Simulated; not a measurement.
# AlSF (triplet): trial inputs and their diagnosis

3 inputs are run for AlSF (triplet) as typed; the log has to tell whether the result can be used and what must change.

Program: an electronic-structure code, Gaussian basis. Level of theory: the settings change from run to run. These are calculated values, not measurements.

23 further runs of the same task are left out: 6 for a known fault of the program, 9 that didn't finish, 8 set aside as unsound or not needed.

**1. The geometry**

The geometry is a PBE0/def2-TZVP stationary point (not a proven minimum) of the parent state, kept for this charge and spin.

3 atoms, charge 0, spin multiplicity 3.

Atoms are counted from 1 here; the program's logs count them from 0.

Bond lengths: F1–Al2 1.631 Å, Al2–S3 1.996 Å. Angles: F1–Al2–S3 180.0°.

**2. Try 1**

in.yaml

```yaml
crystal:
  periodic: [false, false, false]
  atoms:
    - {symbol: F, position_ang: [0.000000, 0.000000, -1.752567]}
    - {symbol: Al, position_ang: [0.000000, 0.000000, -0.121767]}
    - {symbol: S, position_ang: [0.000000, 0.000000, 1.874333]}
basis:
  gaussian: {orbitals: cc-pVDZ}
magnetization: {spin_polarized: false, initial_magnetization: 3}
correlation: {method: ccsd_t, electrons: valence}
scf: {lower_state_search: off}
```

Command:

```
> dft run in.yaml --threads 1 --pin off --events-out ev --progress --plain --max-ram 2393MiB
```

Standard output:

```text
Error: a molecule whose nuclei and cores have a total charge of 38 cannot have a net charge of 0 together with 3 unpaired electrons
```

It took 0.03 s on 1 thread of Arm Neoverse V1, shared host.

Diagnosis: The run was refused. The number of unpaired electrons doesn't fit the electron count. Fix: make charge and initial_magnetization agree.

**3. Try 2**

in.yaml

```yaml
crystal:
  periodic: [false, false, false]
  atoms:
    - {symbol: F, position_ang: [0.000000, 0.000000, -1.752567]}
    - {symbol: Al, position_ang: [0.000000, 0.000000, -0.121767]}
    - {symbol: S, position_ang: [0.000000, 0.000000, 1.874333]}
basis:
  gaussian: {orbitals: STO-3G}
correlation: {method: fic_mrcisd_q, electrons: outside_noble_gas, active_space: {window: {electrons: 4, orbitals: 4}}}
magnetization: {spin_polarized: true, initial_magnetization: 2}
```

The command is unchanged.

Standard output:

```text
Error: invalid value for `correlation.active_space`: it starts from restricted Hartree–Fock orbitals; set hamiltonian.xc: hf without magnetization.spin_polarized
```

Wall time 0.03 s (1 thread of Arm Neoverse V1, shared host).

**Diagnosis.** The run was refused. An active space is asked on unrestricted orbitals. Cure: drop spin_polarized: true.

**4. Try 3**

in.yaml

```yaml
crystal:
  periodic: [false, false, false]
  atoms:
    - {symbol: F, position_ang: [0.000000, 0.000000, -3.311826]}
    - {symbol: Al, position_ang: [0.000000, 0.000000, -0.230103]}
    - {symbol: S, position_ang: [0.000000, 0.000000, 3.541927]}
basis:
  gaussian: {orbitals: cc-pVDZ, fitting: {mean_field: def2-universal-jkfit}}
magnetization: {spin_polarized: false, initial_magnetization: 2}
correlation: {method: sc_nevpt2, electrons: outside_noble_gas, active_space: {window: {electrons: 10, orbitals: 7}}}
scf: {lower_state_search: light}
```

Same command.

Standard output, shortened:

```text
Functional definition: HF
  name "HF"
  cite "Fock, Z. Phys. 61, 126 (1930) doi:10.1007/BF01340294"
  parent pbe
[...]
333 factors; integrals over basis functions are off by at most 1.9e-1 eV
[...]
mean field -20102.29221605 eV, -738.7456131168 hartree, gradient 3.2e-6 eV, S^2 2.000000; 11 other end points of the search recorded, 0 dependent functions left out
reference -20102.29221605 eV, -738.7456131168 hartree; 20, 18 occupied and 30, 32 virtual orbitals, 333 factors
state -20103.02421007 eV, -738.7725134008 hartree
state -20103.02421007 eV, -738.7725134008 hartree; corrected -20110.99296145 eV, -739.0653596126 hartree
state -20102.72272895 eV, -738.7614341742 hartree
state -20102.72272895 eV, -738.7614341742 hartree; corrected -20110.90535013 eV, -739.0621399560 hartree
state -20103.02421007 eV, -738.7725134008 hartree; corrected -20110.99296145 eV, -739.0653596126 hartree
state -20102.19762365 eV, -738.7421369102 hartree
state -20102.19762365 eV, -738.7421369102 hartree; corrected -20109.38103787 eV, -739.0061225137 hartree
state -20103.02421007 eV, -738.7725134008 hartree; corrected -20110.99296145 eV, -739.0653596126 hartree
Total energy: -20110.99296145 eV, -739.0653596126 hartree
```

It took 27 s on 1 thread of Arm Neoverse V1, shared host.

Diagnosis: The run converged, which proves nothing about the input. The coordinates are scaled by the bohr-ångström factor. The shortest distance is 3.08 Å, against 1.63 Å in the geometry of step 1. Its energy belongs to another geometry. Cure: restore the coordinates in ångström.

**5. Summary**

| try | level | ended | cause | time |
| --- | --- | --- | --- | --- |
| 1 | CCSD(T) on ROHF/cc-pVDZ | refused | the number of unpaired electrons doesn't fit the electron count | 0.03 s |
| 2 | MRCISD+Q(4,4)/STO-3G | refused | an active space is asked on unrestricted orbitals | 0.03 s |
| 3 | NEVPT2(10,7)/cc-pVDZ | converged | the coordinates are scaled by the bohr-ångström factor | 27 s |

2 refused, 1 converged. The input that converges on a wrong geometry or spin is the dangerous one: no error points at it, so geometry and ⟨S²⟩ have to be checked.
